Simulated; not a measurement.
**BH₂+ (singlet): one geometry, many settings at angle H2–B1–H3 = 86.6°**

Aim: run BH₂+ (singlet) at one geometry under a spread of methods and options, and see what each costs and gives.

Program: an electronic-structure code, Gaussian basis. Level of theory: the settings change from run to run. These are calculated values, not measurements.

7 further runs of the same task are left out: 1 for a known fault of the program, 4 that didn't finish, 2 set aside as unsound or not needed.

## 1. What is computed

The geometry derives from a PBE0/def2-TZVP stationary point (not a proven minimum). One angle is set to the value named; bond lengths are kept.

3 atoms, charge 1, spin multiplicity 1.

Atoms are counted from 1 here; the program's logs count them from 0.

Bond lengths: B1–H2 1.179 Å, B1–H3 1.179 Å. Angles: H2–B1–H3 86.6°.

## 2. CASSCF(4,6)/6-31++G**

File in.yaml:

```yaml
crystal:
  periodic: [false, false, false]
  atoms:
    - {symbol: B, position_ang: [-0.134871, 0.000000, 0.000000]}
    - {symbol: H, position_ang: [0.723304, 0.000000, -0.808704]}
    - {symbol: H, position_ang: [0.723304, 0.000000, 0.808704]}
basis:
  gaussian: {orbitals: "6-31++G**"}
total_charge: 1
correlation: {active_space: {window: {electrons: 4, orbitals: 6}}}
```

Launch:

```
dft run in.yaml --threads 1 --pin off --events-out ev --progress --plain --max-ram 2393MiB
```

Output:

```text
Functional definition: HF
  name "HF"
  cite "Fock, Z. Phys. 61, 126 (1930) doi:10.1007/BF01340294"
  parent pbe
  exchange = exact_x
  correlation = 0
281 factors; integrals over basis functions are off by at most 6.8e-4 eV
mean field evaluation 1: about -689.1840 eV, gradient 1.1e1 eV
mean field evaluation 2: about -689.1822 eV, gradient 1.1e1 eV
mean field evaluation 4: about -689.6501 eV, gradient 7.9e-1 eV
mean field evaluation 8: about -689.6561 eV, gradient 3.8e-4 eV
mean field -689.65613236 eV, -25.3443953985 hartree, gradient 2.5e-6 eV, S^2 0.000000; 0 other end points of the search recorded, 0 dependent functions left out
reference -689.65613236 eV, -25.3443953985 hartree; 3, 3 occupied and 28, 28 virtual orbitals, 281 factors
state -691.22605183 eV, -25.4020888749 hartree
Total energy: -691.22605183 eV, -25.4020888749 hartree
```

Wall time 4.1 s (1 thread of Intel Xeon at 2.50GHz, shared host).

From the report: 225 determinants; active occupations 1.96, 1.95, 0.04, 0.03, 0.01, 0.01.

## 3. CISD/def2-SVPD

Changes to in.yaml since step 2:

```diff
@@ -7,4 +7,5 @@
 basis:
-  gaussian: {orbitals: "6-31++G**"}
+  gaussian: {orbitals: def2-SVPD, point_charges: [{charge: -1.00, position_ang: [4.038, -0.002, 0.634]}]}
 total_charge: 1
-correlation: {active_space: {window: {electrons: 4, orbitals: 6}}}
+correlation: {active_space: {ras: {orbitals: [3, 0, 33], electrons: 6, max_holes: 2, max_particles: 2}, fixed_orbitals: true}}
+accuracy: high
```

Same command.

Output:

```text
Functional definition: HF
  name "HF"
  cite "Fock, Z. Phys. 61, 126 (1930) doi:10.1007/BF01340294"
  parent pbe
  exchange = exact_x
  correlation = 0
696 factors; integrals over basis functions are off by at most 3.1e-9 eV
mean field evaluation 1: about -692.0701 eV, gradient 1.0e1 eV
mean field evaluation 2: about -692.0691 eV, gradient 1.0e1 eV
mean field evaluation 4: about -692.4993 eV, gradient 7.0e-1 eV
mean field evaluation 8: about -692.5041 eV, gradient 4.3e-4 eV
mean field -692.50405551 eV, -25.4490546438 hartree, gradient 1.2e-8 eV, S^2 0.000000; 0 other end points of the search recorded, 0 dependent functions left out
reference -692.50405551 eV, -25.4490546438 hartree; 3, 3 occupied and 33, 33 virtual orbitals, 696 factors
state -694.80145732 eV, -25.5334826033 hartree
Total energy: -694.80145732 eV, -25.5334826033 hartree
```

Run time: 1.6 s. Hardware: 1 thread of Intel Xeon at 2.50GHz, shared host.

From the report: 13,168 determinants.

## 4. CCSDT(Q)/B on RHF/def2-SVPD

File in.yaml:

```yaml
crystal:
  periodic: [false, false, false]
  atoms:
    - {symbol: B, position_ang: [-0.134871, 0.000000, 0.000000]}
    - {symbol: H, position_ang: [0.723304, 0.000000, -0.808704]}
    - {symbol: H, position_ang: [0.723304, 0.000000, 0.808704]}
basis:
  gaussian: {orbitals: def2-SVPD}
total_charge: 1
magnetization: {spin_polarized: false}
correlation: {method: ccsdt_q_b, electrons: valence, diis_vectors: 12}
accuracy: high
scf: {lower_state_search: light}
```

The command is unchanged.

Output:

```text
Functional definition: HF
  name "HF"
  cite "Fock, Z. Phys. 61, 126 (1930) doi:10.1007/BF01340294"
  parent pbe
  exchange = exact_x
  correlation = 0
696 factors; integrals over basis functions are off by at most 3.1e-9 eV
mean field evaluation 1: about -688.5582 eV, gradient 1.1e1 eV
mean field evaluation 2: about -688.5573 eV, gradient 1.1e1 eV
mean field evaluation 4: about -689.0381 eV, gradient 7.5e-1 eV
mean field evaluation 8: about -689.0436 eV, gradient 3.7e-4 eV
mean field evaluation 16: about -689.0450 eV, gradient 1.7e-1 eV
mean field -689.04360802 eV, -25.3218855443 hartree, gradient 1.1e-8 eV, S^2 0.000000; 0 other end points of the search recorded, 0 dependent functions left out; unrestricted orbitals would lower it
1 core orbitals not correlated: weight in the atoms' cores, before any rotation towards them, 1.000 or more for the frozen orbitals, at most 0.000 for the correlated occupied ones
reference -689.04360802 eV, -25.3218855443 hartree; 2, 2 occupied and 33, 33 virtual orbitals, 696 factors
second order -1.71567742 eV of doubles, -0.00000000 eV of singles
cycle   1  -2.08990455 eV  change   -3.7e-1 eV  update   4.8e-2
cycle   2  -2.29150383 eV  change   -2.0e-1 eV  update   2.2e-2
cycle   3  -2.29925779 eV  change   -7.8e-3 eV  update   7.4e-3
cycle   4  -2.30212241 eV  change   -2.9e-3 eV  update   3.0e-3
cycle   5  -2.30181920 eV  change    3.0e-4 eV  update   1.2e-3
cycle   6  -2.30213027 eV  change   -3.1e-4 eV  update   5.0e-4
cycle   7  -2.30235831 eV  change   -2.3e-4 eV  update   1.7e-4
cycle   8  -2.30231427 eV  change    4.4e-5 eV  update   5.7e-5
cycle   9  -2.30228708 eV  change    2.7e-5 eV  update   1.8e-5
cycle  10  -2.30229438 eV  change   -7.3e-6 eV  update   5.7e-6
cycle  11  -2.30229278 eV  change    1.6e-6 eV  update   2.1e-6
cycle  12  -2.30229144 eV  change    1.3e-6 eV  update   7.3e-7
cycle  13  -2.30229180 eV  change   -3.6e-7 eV  update   2.4e-7
cycle  14  -2.30229188 eV  change   -7.9e-8 eV  update   7.5e-8
cycle  15  -2.30229188 eV  change    3.7e-9 eV  update   2.6e-8
cycle  16  -2.30229188 eV  change   -1.5e-9 eV  update   1.6e-8
cycle  17  -2.30229188 eV  change   -1.2e-9 eV  update   1.4e-8
cycle  18  -2.30229188 eV  change    3.9e-9 eV  update   5.8e-9
cycle  19  -2.30229187 eV  change    2.6e-9 eV  update   1.4e-9
cycle  20  -2.30229187 eV  change   2.8e-10 eV  update  4.3e-10
perturbative correction -0.00032653 eV, -0.0000119999 hartree
Total energy: -691.34622643 eV, -25.4065052099 hartree
```

It took 4.2 s on 1 thread of Intel Xeon at 2.50GHz, shared host.

From the report: correlation -2.3026 eV; T1 0.013; largest double amplitude 0.07.

## 5. CASSCF(4,6)/aug-cc-pVDZ

File in.yaml:

```yaml
crystal:
  periodic: [false, false, false]
  atoms:
    - {symbol: B, position_ang: [-0.134871, 0.000000, 0.000000]}
    - {symbol: H, position_ang: [0.723304, 0.000000, -0.808704]}
    - {symbol: H, position_ang: [0.723304, 0.000000, 0.808704]}
basis:
  gaussian: {orbitals: aug-cc-pVDZ}
total_charge: 1
correlation: {active_space: {window: {electrons: 4, orbitals: 6}}}
output: {forces: true}
```

The command is unchanged.

Output:

```text
Functional definition: HF
  name "HF"
  cite "Fock, Z. Phys. 61, 126 (1930) doi:10.1007/BF01340294"
  parent pbe
  exchange = exact_x
  correlation = 0
396 factors; integrals over basis functions are off by at most 8.8e-4 eV
mean field evaluation 1: about -689.1699 eV, gradient 1.1e1 eV
mean field evaluation 2: about -689.1676 eV, gradient 1.1e1 eV
mean field evaluation 4: about -689.6360 eV, gradient 7.6e-1 eV
mean field evaluation 8: about -689.6419 eV, gradient 3.8e-4 eV
mean field -689.64190683 eV, -25.3438726198 hartree, gradient 1.8e-6 eV, S^2 0.000000; 0 other end points of the search recorded, 0 dependent functions left out
reference -689.64190683 eV, -25.3438726198 hartree; 3, 3 occupied and 38, 38 virtual orbitals, 396 factors
state -691.23449102 eV, -25.4023990093 hartree
the calculation of the forces begins
Total energy: -691.23449102 eV, -25.4023990093 hartree
Atom 0 at    -0.134871     0.000000     0.000000 Å, force     3.119498    -0.000000     0.000000 eV/Å
Atom 1 at     0.723304     0.000000    -0.808704 Å, force    -1.559749     0.000000    -3.722770 eV/Å
Atom 2 at     0.723304     0.000000     0.808704 Å, force    -1.559749     0.000000     3.722770 eV/Å
Dipole moment:    -0.305260    -0.000000    -0.000000 e Å
```

It took 5 s on 1 thread of Intel Xeon at 2.50GHz, shared host.

From the report: 225 determinants; active occupations 1.96, 1.95, 0.04, 0.03, 0.02, 0.01.

## 6. CCSDT(Q) on UHF/6-31G

Changes to in.yaml since step 5:

```diff
@@ -7,5 +7,6 @@
 basis:
-  gaussian: {orbitals: aug-cc-pVDZ}
+  gaussian: {orbitals: 6-31G}
 total_charge: 1
-correlation: {active_space: {window: {electrons: 4, orbitals: 6}}}
+magnetization: {spin_polarized: true, initial_magnetization: 0}
+correlation: {method: ccsdt_q, electrons: outside_noble_gas}
 output: {forces: true}
```

Launched as before.

Output:

```text
Functional definition: HF
  name "HF"
  cite "Fock, Z. Phys. 61, 126 (1930) doi:10.1007/BF01340294"
  parent pbe
  exchange = exact_x
  correlation = 0
286 factors; integrals over basis functions are off by at most 1.1e-7 eV
mean field evaluation 1: about -688.9064 eV, gradient 6.7e0 eV
mean field evaluation 2: about -688.9005 eV, gradient 6.6e0 eV
mean field evaluation 4: about -689.3342 eV, gradient 5.3e-1 eV
mean field evaluation 8: about -689.3397 eV, gradient 3.3e-7 eV
mean field evaluation 16: about -689.3504 eV, gradient 2.6e-6 eV
mean field evaluation 32: about -689.3462 eV, gradient 1.7e-3 eV
mean field evaluation 64: about -687.9053 eV, gradient 3.2e-2 eV
mean field -689.35041034 eV, -25.3331603216 hartree, gradient 5.5e-6 eV, S^2 0.131079; 6 other end points of the search recorded, 0 dependent functions left out
determinant -689.35041034 eV, -25.3331603216 hartree, with singles and doubles -690.88074341 eV, -25.3893990245 hartree
determinant -687.90533429 eV, -25.2800547563 hartree, with singles and doubles -689.35107153 eV, -25.3331846197 hartree
determinant -689.33972365 eV, -25.3327675927 hartree, with singles and doubles -690.90265719 eV, -25.3902043412 hartree
determinant -689.35041034 eV, -25.3331603216 hartree, with singles and doubles -690.89800218 eV, -25.3900332725 hartree
determinant -689.33972365 eV, -25.3327675927 hartree, with singles and doubles -690.89983474 eV, -25.3901006181 hartree
1 core orbitals not correlated: weight in the atoms' cores, before any rotation towards them, 1.000 or more for the frozen orbitals, at most 0.000 for the correlated occupied ones
reference -689.33972365 eV, -25.3327675927 hartree; 2, 2 occupied and 10, 10 virtual orbitals, 286 factors
second order -1.07798152 eV of doubles, -0.00000000 eV of singles
cycle   1  -1.37566047 eV  change   -3.0e-1 eV  update   4.8e-2
cycle   2  -1.55834994 eV  change   -1.8e-1 eV  update   2.4e-2
cycle   3  -1.57594176 eV  change   -1.8e-2 eV  update   8.8e-3
cycle   4  -1.57844507 eV  change   -2.5e-3 eV  update   2.7e-3
cycle   5  -1.57815399 eV  change    2.9e-4 eV  update   9.2e-4
cycle   6  -1.57901216 eV  change   -8.6e-4 eV  update   2.7e-4
cycle   7  -1.57895662 eV  change    5.6e-5 eV  update   7.8e-5
cycle   8  -1.57891002 eV  change    4.7e-5 eV  update   2.3e-5
cycle   9  -1.57892458 eV  change   -1.5e-5 eV  update   6.1e-6
cycle  10  -1.57891954 eV  change    5.0e-6 eV  update   2.1e-6
cycle  11  -1.57891955 eV  change   -7.9e-9 eV  update   5.0e-7
cycle  12  -1.57891963 eV  change   -8.0e-8 eV  update   1.5e-7
perturbative correction 0.00013756 eV, 0.0000050551 hartree
the calculation of the forces begins
Total energy: -690.91850572 eV, -25.3907867638 hartree
Atom 0 at    -0.134871     0.000000     0.000000 Å, force     3.471139    -0.000000    -0.000000 eV/Å
Atom 1 at     0.723304     0.000000    -0.808704 Å, force    -1.735569    -0.000000    -3.682501 eV/Å
Atom 2 at     0.723304     0.000000     0.808704 Å, force    -1.735569     0.000000     3.682500 eV/Å
Dipole moment:    -0.308341     0.000000     0.000000 e Å
```

It took 4 s on 1 thread of Intel Xeon at 2.50GHz, shared host.

From the report: ⟨S²⟩ of the determinant 0.000 (pure singlet: 0.00); correlation -1.5788 eV; T1 0.018; largest double amplitude 0.08.

## 7. The runs in one table

```csv
level,correlated,functions,energy (eV),time
"CASSCF(4,6)/6-31++G**",,31,-691.2261,4.1 s
CISD/def2-SVPD (beside a point charge),all,36,-694.8015,1.6 s
CCSDT(Q)/B on RHF/def2-SVPD,valence,36,-691.3462,4.2 s
"CASSCF(4,6)/aug-cc-pVDZ",,41,-691.2345,5 s
CCSDT(Q) on UHF/6-31G,outside noble gas,13,-690.9185,4 s
```

## 8. Outcome

| quantity | value |
| --- | --- |
| runs | 5 |
| quickest | CISD/def2-SVPD (beside a point charge), 1.6 s |
| slowest | CASSCF(4,6)/aug-cc-pVDZ, 5 s |

In words: Total energies in different bases, with other cores or another treatment of relativity can't be set against each other. CASSCF(4,6)/aug-cc-pVDZ took 3 times as long as CISD/def2-SVPD (beside a point charge); the jobs differ in more than the method.
